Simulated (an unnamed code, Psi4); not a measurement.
Species: C4H6, net charge 0, singlet state. SMILES: C1[C@H]2C[C@@H]12
Geometry from a B3LYP-D3(BJ)/def2-TZVP (unnamed code) optimisation:
```xyz
10

C     -0.0068     1.1349     0.3090
C      0.0062    -1.1329     0.3165
C      0.7428     0.0032    -0.3166
C     -0.7422    -0.0053    -0.3179
H     -0.0083     1.2368     1.3937
H     -0.0117     2.0774    -0.2278
H      0.0058    -1.2276     1.4018
H      0.0121    -2.0789    -0.2142
H      1.4255     0.0044    -1.1486
H     -1.4234    -0.0119    -1.1511
```

B3LYP/LANL2DZ beside other levels, property by property. Set-up: no spin-orbit coupling; open shells spin-unrestricted; LANL2DZ all-electron up to Ne; non-relativistic; atomisation electronic, to ground-state atoms; valence correlation only; no dispersion term unless named; 6-31G* and kin with 6d, 5d where marked. CBS marks a two-point X^-3 extrapolation of the correlation energy; Hartree-Fock from the larger set. The bracket is a focal-point correction in the basis named. First-principles rows: single points at B3LYP-D3(BJ) geometries (unnamed code), with unscaled harmonic terms from B3LYP/6-31G* at its own minima, enthalpies of formation by atomisation with measured atoms.

Measured values: G2/97 table in ASE (Curtiss et al.); they hold spin-orbit and core effects, anharmonicity. For C1[C@H]2C[C@@H]12 (enthalpy of formation at 298 K) the tabulated value and RI-MP2/CBS(cc-pVTZ,cc-pVQZ)+[CCSD(T)-MP2]/cc-pVTZ (unnamed code) part by 4.5 kcal/mol: another conformer or state, missing terms or a fault of the table's entry are possible. Coupled cluster (unnamed code) is a level with limits of its own, used here on species with T1 under 0.025 (0.045 for open shells) and stable references: RI-MP2/CBS(cc-pVTZ,cc-pVQZ)+[CCSD(T)-MP2]/cc-pVTZ.

```csv
property,B3LYP/LANL2DZ (unnamed code),PBE/6-31G* (unnamed code),wB97X-D/6-31G* (Psi4),B3LYP/def2-TZVPD (unnamed code),to compare with
"C-H bond dissociation enthalpy at 298 K, to C1[C@]2C[C@H]12 + H atom (kcal/mol)",114.4,108.6,112.4,110.5,113.9 coupled cluster
atomisation energy (kcal/mol),938.5,1015.4,987.2,977.4,983.7 coupled cluster
"C-H bond dissociation enthalpy at 298 K, to [CH]1[C@@H]2C[C@H]12 + H atom (kcal/mol)",101.7,97.5,100.8,97.9,101.2 coupled cluster
enthalpy of formation at 298 K (kcal/mol),101.6,24.6,52.8,62.6,51.9 measured
```

As the rows show:
- C-H bond dissociation enthalpy at 298 K, to C1[C@]2C[C@H]12 + H atom: B3LYP/LANL2DZ lies 0.5 kcal/mol above coupled cluster.
- atomisation energy: B3LYP/LANL2DZ lies 45.2 kcal/mol below coupled cluster.
- C-H bond dissociation enthalpy at 298 K, to [CH]1[C@@H]2C[C@H]12 + H atom: B3LYP/LANL2DZ lies 0.5 kcal/mol above coupled cluster.
- enthalpy of formation at 298 K: B3LYP/LANL2DZ lies 49.7 kcal/mol above the measured value.

The properties are those with a value to compare with, at most eight drawn at random. No case is left out for the size of its miss. Left out are saddle points of the reference geometry, anions that the best level run finds unbound, excited spin states, species near biochemistry, cases with under five habitual levels, runs that failed or whose electronic state is in doubt, and table entries that another table contradicts.
